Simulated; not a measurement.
**MP2/aug-cc-pVTZ run of H2O (water)**

What is the vertical electron affinity of H2O (water) at MP2/aug-cc-pVTZ? 

Program for the calculation: unnamed code.

24 further runs of the same task are left out: 24 set aside as unsound or not needed.

**Experimental background.**

The water molecule has been measured as vapour, isolated in solid neon, and enclosed singly in $\mathrm{C_{60}}$, where the cage alters its properties.

Infrared absorption of solid $\mathrm{H_2O@C_{60}}$ at 5 K puts the bending fundamental $\nu_2$ at $1569.2\ \mathrm{cm^{-1}}$ for ortho and $1571.0\ \mathrm{cm^{-1}}$ for para water, and the symmetric stretch $\nu_1$ at $3573.2$ and $3573.7\ \mathrm{cm^{-1}}$ respectively [2]. The antisymmetric stretch $\nu_3$, an average of two rovibrational lines, is $3659.6\ \mathrm{cm^{-1}}$ [2]. Combination bands lie at $5205.2$ ($\nu_2+\nu_3$), $6716.6$ ($2\nu_2+\nu_3$, 10 K) and $7065.8\ \mathrm{cm^{-1}}$ ($\nu_1+\nu_3$) [2]. The overtones $2\nu_2$, $3105.5\ \mathrm{cm^{-1}}$ at 10 K, and $2\nu_1$, $7027.0\ \mathrm{cm^{-1}}$, are estimates from para lines less their rotational energy [2]. Relative to free water, the cage lowers the bend and its overtone by 1.6% and the other frequencies by about 2.4% [2]. In solid neon at 6.5 K, a water band in the bending region appears at $1595.9\ \mathrm{cm^{-1}}$ [3]. Anharmonicity places the fundamentals of free water below its harmonic wavenumbers, by roughly $180\ \mathrm{cm^{-1}}$ for the stretches and $50\ \mathrm{cm^{-1}}$ for the bend, and the cage shift is additional.

The caged molecule also absorbs at $110\ \mathrm{cm^{-1}}$ through quantised motion of its centre of mass [2]. Fitted ground-state rotational constants, which absorb translation–rotation coupling, are $A=24.15\pm0.17$, $B=15.3\pm0.8$ and $C=8.48\pm0.07\ \mathrm{cm^{-1}}$ [2]. The dipole moment is $0.50\pm0.05$ D from infrared intensities, against $0.51\pm0.05$ D from earlier dielectric measurements [2]. Both are about a quarter of the free-molecule value, a reduction ascribed to the opposing dipole induced in the cage [2].

For $\mathrm{H_2{}^{17}O}$ vapour at 0.1–0.3 Pa, Lamb-dip spectroscopy gives $216698971.73\pm0.02$ MHz for the $1_{11}\leftarrow0_{00}$ line of the $(200)\leftarrow(000)$ overtone, with hyperfine structure removed [4]. This is a single rovibrational line, not the band origin. The $^{17}\mathrm{O}$ quadrupole coupling constants in the excited (200) state are $\chi_{aa}=-8.86\pm0.09$ and $\chi_{bb}=-1.86\pm0.14$ MHz, with $3\sigma$ uncertainties [4].

Electron impact gives an appearance energy of $12.6\pm0.5$ eV for $\mathrm{H_2O^+}$, measured on residual water from a copper carboxylate sample [5]. Emission from excited $\mathrm{H_2O^+}$ in high bending levels begins at $15.8\pm0.3$ eV, compared with an earlier $15.0\pm0.5$ eV [1]; these are not lowest ionisation energies.

Dissociation to $\mathrm{OH}(A\,^2\Sigma^+)$ has an emission threshold of $9.4\pm0.3$ eV, just above the thermochemical minimum, while an earlier measurement gave $9.0\pm0.3$ eV [1]. The two agree within their uncertainties. Balmer-$\alpha$ emission from the hydrogen fragment starts at $17.74\pm0.3$ eV, and emission from $\mathrm{OH^+}(A\,^3\Pi)$ at about $23.0\pm0.3$ eV [1]. The latter exceeds its thermochemical minimum by more than 1 eV, so it is better read as an onset of detectable emission than as a reaction energy.

Sources

[1] "Diagnostics of collisions between electrons and water molecules in near-ultraviolet and visible wavelengths" (2019, arXiv:1909.08878)
[2] "Infrared spectroscopy of endohedral water in C$_{60}$" (2021, arXiv:2102.06389)
[3] "Separate silicate and carbonaceous solids formed from mixed atomic and molecular species diffusing in neon ice" (2020, arXiv:2002.10728)
[4] "Hyperfine-Resolved Near-Infrared Spectra of H217O" (2021, doi:10.1021/acs.jpca.1c05681)
[5] "Electron interaction with copper(II) carboxylate compounds" (2018, doi:10.3762/bjnano.9.38)

This is context; the session makes no direct comparison.

## (1) The structure to begin with

The species is H2O (3 atoms), meant as a singlet with charge 0. As SMILES, `O`. Geometry: relaxed at PBE0-D4/def2-TZVP.

Bond lengths: O1–H2 0.960 Å, O1–H3 0.960 Å. Angles: H2–O1–H3 105.1°.

## (2) The energy at MP2/aug-cc-pVTZ

The input, job.yaml:

```yaml
crystal:
  periodic: [false, false, false]
  atoms:
    - {symbol: O, position_ang: [-0.302700, 0.200200, -0.140600]}
    - {symbol: H, position_ang: [0.466500, 0.548400, 0.315300]}
    - {symbol: H, position_ang: [-0.163800, -0.748600, -0.174700]}
basis:
  gaussian: {orbitals: aug-cc-pVTZ}
correlation: {method: mp2, frozen_orbitals: {H: 0, O: 1}}
accuracy: high
```

Run with:

```sh
$ dft run job.yaml --threads 1 --pin off --max-ram 3480MiB --events-out events.jsonl --progress --plain --runs-dir runs
```

The program printed:

```text
Warning: RAYON_NUM_THREADS=1 ignored (pool sized by the plan → 1); use --threads N
Functional definition: HF
  name "HF"
  exchange = exact_x
  correlation = 0
1351 factors; integrals over basis functions are off by at most 2.9e-9 eV
mean field evaluation 1: about -2067.8355 eV, gradient 3.4e1 eV
mean field evaluation 2: about -2067.8354 eV, gradient 3.4e1 eV
mean field evaluation 4: about -2069.7033 eV, gradient 1.4e0 eV
mean field evaluation 8: about -2069.7110 eV, gradient 4.3e-5 eV
mean field -2069.71097672 eV, -76.0604754940 hartree, gradient 1.6e-8 eV, S^2 0.000000; 0 other end points of the search recorded, 0 dependent functions left out
1 core orbitals not correlated: weight in the atoms' cores, before any rotation towards them, 1.000 or more for the frozen orbitals, at most 0.000 for the correlated occupied ones
reference -2069.71097672 eV, -76.0604754940 hartree; 4, 4 occupied and 87, 87 virtual orbitals, 1351 factors
second order -7.30606190 eV of doubles, -0.00000000 eV of singles
Total energy: -2077.01703862 eV, -76.3289683164 hartree
```

It took 0.92 s on 1 thread of Arm Neoverse V2, shared host; peak memory 0.14 GiB.

## (3) The doublet anion at the same level

The input, input.yaml:

```yaml
crystal:
  periodic: [false, false, false]
  atoms:
    - symbol: O
      position_ang: [-0.302700, 0.200200, -0.140600]
    - symbol: H
      position_ang: [0.466500, 0.548400, 0.315300]
    - symbol: H
      position_ang: [-0.163800, -0.748600, -0.174700]
basis:
  gaussian: {orbitals: aug-cc-pVTZ}
total_charge: -1
magnetization: {spin_polarized: true, initial_magnetization: 1}
correlation: {method: mp2, frozen_orbitals: {H: 0, O: 1}}
accuracy: high
```

Run with:

```sh
$ dft run input.yaml --threads 1 --pin off --max-ram 3480MiB --events-out events.jsonl --progress --plain --runs-dir runs
```

The program printed:

```text
Warning: RAYON_NUM_THREADS=1 ignored (pool sized by the plan → 1); use --threads N
Functional definition: HF
  name "HF"
  exchange = exact_x
  correlation = 0
1351 factors; integrals over basis functions are off by at most 2.9e-9 eV
mean field evaluation 1: about -2066.3593 eV, gradient 2.3e1 eV
mean field evaluation 2: about -2066.3651 eV, gradient 2.3e1 eV
mean field evaluation 4: about -2068.8706 eV, gradient 1.8e0 eV
mean field evaluation 8: about -2068.9204 eV, gradient 1.7e-1 eV
mean field evaluation 16: about -2068.9210 eV, gradient 6.9e-7 eV
mean field evaluation 32: about -2068.9205 eV, gradient 3.9e-2 eV
mean field evaluation 64: about -2068.5460 eV, gradient 5.7e-1 eV
mean field -2068.92098131 eV, -76.0314436981 hartree, gradient 5.1e-8 eV, S^2 0.750286; 4 other end points of the search recorded, 0 dependent functions left out
1 core orbitals not correlated: weight in the atoms' cores, before any rotation towards them, 1.000 or more for the frozen orbitals, at most 0.000 for the correlated occupied ones
reference -2068.92098131 eV, -76.0314436981 hartree; 5, 4 occupied and 86, 87 virtual orbitals, 1351 factors
second order -7.45403741 eV of doubles, -0.00000000 eV of singles
Total energy: -2076.37501872 eV, -76.3053745204 hartree
```

Wall time 2.3 s (1 thread of Arm Neoverse V2, shared host); peak memory 0.16 GiB.

## (4) What came out

At MP2/aug-cc-pVTZ, 1 core orbital frozen:

```
                                                 quantity         value
                                singlet H2O: total energy  -76.32897 Eh
  singlet H2O: correlation energy (1 core orbital frozen)    -268.5 mEh
                              doublet anion: total energy  -76.30537 Eh
doublet anion: correlation energy (1 core orbital frozen)    -273.9 mEh
         doublet anion: ⟨S²⟩ of the reference determinant         0.750
        vertical electron affinity (to the doublet anion)     -0.642 eV
```

**Reading.** The anion lies 0.64 eV (14.8 kcal/mol) above the neutral: the electron isn't bound at this level, and such a value depends on the basis.
